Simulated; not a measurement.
In HSE06 (plane waves, PAW), CdS in the zinc blende structure (F-43m) relaxes to a = 5.886 Å. S has 4 nearest neighbours from 2.55 Å (tetrahedral); Cd has 4 nearest neighbours from 2.55 Å (tetrahedral).

It is gapped at this level: 2.10 eV (direct). The valence maximum lies at Γ and the conduction minimum at Γ.

An equation-of-state fit gives a bulk modulus of 59.4 GPa. Bader charges are S -0.94, Cd +0.94 e.

Measured, for comparison: gap (eV) 2.48 [0 K or low temperature; 4 K; as given in arXiv:1206.3780] against 2.10 (no spin–orbit coupling); a (Å) 5.832 [room temperature; as given in arXiv:1206.3780] against 5.886. The calculation is for a static lattice.

The HSE06 relaxation kept the symmetry of its start. The hybrid was solved on a coarse mesh, the path and, where they were found, the r²SCAN edge points; its band edges are the extreme levels among these. Spin–orbit coupling is left out wherever it is not named.

Potentials: the later of the program's two PAW sets.
